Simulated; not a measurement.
# C₄H₆OS: inputs that go wrong

Aim: try 3 inputs for C₄H₆OS as typed, read how each ends, and find what has to change.

The runs use an electronic-structure code, Gaussian basis; the settings change from run to run.

## (1) The molecule

The structure was relaxed beforehand with PBE0-D4 in a triple-zeta def2 set.

SMILES `CC1=CC(O)S1`, 12 atoms, charge 0, spin multiplicity 1.

Atoms are counted from 1 here; the program's logs count them from 0.

Bond lengths: C1–C2 1.476 Å, C1–H7 1.094 Å, C1–H8 1.091 Å, C1–H9 1.093 Å, C2–C3 1.337 Å, C2–S6 1.774 Å, C3–C4 1.498 Å, C3–H10 1.084 Å, C4–O5 1.375 Å, C4–S6 1.896 Å, C4–H11 1.091 Å, O5–H12 0.963 Å. Angles: C2–C1–H7 110.5°, C2–C1–H8 110.7°, C2–C1–H9 110.9°, H7–C1–H8 108.7°, H7–C1–H9 107.2°, H8–C1–H9 108.8°, C1–C2–C3 134.4°, C1–C2–S6 126.7°, C3–C2–S6 98.8°, C2–C3–C4 100.1°, C2–C3–H10 131.2°, C4–C3–H10 128.5°, C3–C4–O5 119.9°, C3–C4–S6 88.3°, C3–C4–H11 114.6°, O5–C4–S6 117.8°, O5–C4–H11 107.5°, S6–C4–H11 107.5° and more.

## (2) Input 1

The input, in.yaml:

```yaml
crystal:
  periodic: [false, false, false]
  atoms:
    - {symbol: C, position_ang: [-0.949006, -0.017637, 1.796034]}
    - {symbol: C, position_ang: [-0.392389, -0.028408, 0.429512]}
    - {symbol: C, position_ang: [0.804643, -0.320343, -0.090192]}
    - {symbol: C, position_ang: [0.488210, -0.222500, -1.551179]}
    - {symbol: O, position_ang: [1.216687, 0.621730, -2.354960]}
    - {symbol: S, position_ang: [-1.268797, 0.306830, -1.075980]}
    - {symbol: H, position_ang: [-1.769124, -0.736282, 1.880686]}
    - {symbol: H, position_ang: [-0.181266, -0.274693, 2.527757]}
    - {symbol: H, position_ang: [-1.355452, 0.966762, 2.043151]}
    - {symbol: H, position_ang: [1.732863, -0.623030, 0.380422]}
    - {symbol: H, position_ang: [0.414655, -1.182263, -2.065133]}
    - {symbol: H, position_ang: [1.336077, 1.454633, -1.886218]}
basis:
  gaussian: {orbitals: aug-cc-pVTZ, nuclear_model: gaussian}
total_charge: 4
hamiltonian: {xc: {name: wB97M-V}}
```

Started as:

```
> dft run in.yaml --threads 4 --pin off --events-out ev --progress --plain --max-ram 10444MiB
```

Standard output (excerpt; [...] marks lines left out):

```text
Functional definition: wB97M-V
  name "wB97M-V"
  cite "Mardirossian & Head-Gordon, J. Chem. Phys. 144, 214110 (2016) doi:10.1063/1.4952647"
  cite "Becke, J. Chem. Phys. 107, 8554 (1997) doi:10.1063/1.475007"
  cite "Vydrov & Van Voorhis, J. Chem. Phys. 133, 244103 (2010) doi:10.1063/1.3521275"
  # Of w^i u^j: cxij and so on, Table III.
[...]
  gx(w, u) = 1 - cx + cx01*u + cx10*w
  gss(w, u) = css00 + css04*u^4 + css10*w + css20*w^2 + css43*w^4*u^3
  gos(w, u) = cos00 + cos10*w + (cos20 + cos21*u)*w^2 + (cos60 + cos61*u)*w^6
[...]
      + integral(e_c_pw_mod_opposite_spin*gos(b97_w_opposite, b97_u_opposite)) + vv10(b, c)
1728 factors; their error is unknown
612 factors; integrals over basis functions are off by at most 1.8e-5 eV
[...]
mean field -17051.02049869 eV, -626.6134457299 hartree, gradient 3.1e-5 eV, S^2 0.000000; 2 other end points of the search recorded, 0 dependent functions left out
reference -17051.02054396 eV, -626.6134473937 hartree; 25, 25 occupied and 393, 393 virtual orbitals, 1728 factors
Total energy: -17051.02054396 eV, -626.6134473937 hartree
```

Run time: 71 s. Hardware: 4 threads of Intel Xeon Platinum 8259CL at 2.50GHz, shared host; peak memory 3 GiB.

**Diagnosis.** It ended without an error, which proves nothing about the input. The charge is far from anything that the molecule holds. It asks for charge +4; the species has 0. Its energy belongs to another ion. Cure: type the charge that the molecule really has.

## (3) Input 2

The input, in.yaml:

```yaml
crystal:
  periodic: [false, false, false]
  atoms:
    - {symbol: C, position_ang: [-0.949006, -0.017637, 1.796034]}
    - {symbol: C, position_ang: [-0.392389, -0.028408, 0.429512]}
    - {symbol: C, position_ang: [0.804643, -0.320343, -0.090192]}
    - {symbol: C, position_ang: [0.488210, -0.222500, -1.551179]}
    - {symbol: O, position_ang: [1.216687, 0.621730, -2.354960]}
    - {symbol: S, position_ang: [-1.268797, 0.306830, -1.075980]}
    - {symbol: H, position_ang: [-1.769124, -0.736282, 1.880686]}
    - {symbol: H, position_ang: [-0.181266, -0.274693, 2.527757]}
    - {symbol: H, position_ang: [-1.355452, 0.966762, 2.043151]}
    - {symbol: H, position_ang: [1.732863, -0.623030, 0.380422]}
    - {symbol: H, position_ang: [0.414655, -1.182263, -2.065133]}
    - {symbol: H, position_ang: [1.336077, 1.454633, -1.886218]}
basis:
  gaussian: {orbitals: pcseg-2}
hamiltonian: {xc: {name: B2PLYP}, dispersion: rvv10}
```

Same command.

Standard output:

```text
Error: invalid value for `hamiltonian.dispersion`: this functional's text states its nonlocal part
```

Run time: 0.05 s. Hardware: 4 threads of Intel Xeon Platinum 8259CL at 2.50GHz, shared host.

What is wrong: The program refused the input. The dispersion term doesn't go with the functional. To mend it, leave the dispersion key out, or pick one that has parameters for this functional.

## (4) Input 3

The input, in.yaml:

```yaml
crystal:
  periodic: [false, false, false]
  atoms:
    - {symbol: C, position_ang: [-0.996669, -0.014135, 1.790255]}
    - {symbol: C, position_ang: [-0.404512, -0.029783, 0.428314]}
    - {symbol: C, position_ang: [0.766794, -0.381835, -0.082426]}
    - {symbol: C, position_ang: [0.543568, -0.234122, -1.533471]}
    - {symbol: O, position_ang: [1.237284, 0.625275, -2.326568]}
    - {symbol: S, position_ang: [-1.289361, 0.360587, -1.046653]}
    - {symbol: H, position_ang: [-1.763300, -0.778854, 1.871369]}
    - {symbol: H, position_ang: [-0.135795, -0.285180, 2.528546]}
    - {symbol: H, position_ang: [-1.384740, 0.973673, 2.011993]}
    - {symbol: H, position_ang: [1.768594, -0.561381, 0.431723]}
    - {symbol: H, position_ang: [0.437101, -1.158368, -2.092590]}
    - {symbol: H, position_ang: [1.291802, 1.432760, -1.914453]}
basis:
  gaussian: {orbitals: "6-31++G**"}
total_charge: 5
magnetization: {spin_polarized: true, initial_magnetization: 1}
hamiltonian: {xc: {name: r2SCAN}, dispersion: rvv10}
```

The command is unchanged.

Standard output (excerpt; [...] marks lines left out):

```text
Functional definition: r2SCAN+rVV10
  name "r2SCAN+rVV10"
  cite "Furness, Kaplan, Ning, Perdew & Sun, J. Phys. Chem. Lett. 11, 8208 (2020) doi:10.1021/acs.jpclett.0c02405"
  cite "Furness, Kaplan, Ning, Perdew & Sun, J. Phys. Chem. Lett. 11, 9248 (2020) doi:10.1021/acs.jpclett.0c03077"
  cite "Vydrov & Van Voorhis, J. Chem. Phys. 133, 244103 (2010) doi:10.1063/1.3521275"
  cite "Sabatini, Gorni & de Gironcoli, Phys. Rev. B 87, 041108(R) (2013) doi:10.1103/PhysRevB.87.041108"
  cite "Ning et al., Phys. Rev. B 106, 075422 (2022) doi:10.1103/PhysRevB.106.075422"
  parent "r2scan"
[...]
1537 factors; their error is unknown
[...]
mean field -17011.77441777 eV, -625.1711788581 hartree, gradient 8.0e-6 eV, S^2 1.758976; 12 other end points of the search recorded, 0 dependent functions left out
reference -17011.77447003 eV, -625.1711807789 hartree; 25, 24 occupied and 129, 130 virtual orbitals, 1537 factors
Total energy: -17011.77447003 eV, -625.1711807789 hartree
```

Wall time 39 s (4 threads of Intel Xeon Platinum 8259CL at 2.50GHz, shared host); peak memory 0.57 GiB.

What is wrong: The run converged, but a converged run isn't a right one. The charge is far from anything that the molecule holds. The typed spin has to follow the charge. Its coordinates are also moved off the relaxed structure (shortest distance 0.91 Å, against 0.96 Å), and have to be restored too. It asks for charge +5; the species has 0. Its energy belongs to another ion. To mend it, type the charge that the molecule really has.

## (5) Summary

```csv
input,level,ended,cause,time
1,wB97M-V/aug-cc-pVTZ,converged,the charge is far from anything that the molecule holds,71 s
2,B2PLYP/pcseg-2,refused,the dispersion term doesn't go with the functional,0.05 s
3,r2SCAN/6-31++G**,converged,the charge is far from anything that the molecule holds,39 s
```

In words: 2 converged, 1 refused. A refusal costs next to no computing time. The dangerous case is the input that converges on a wrong geometry, charge, spin, basis or grid: often only a look at the input shows it.
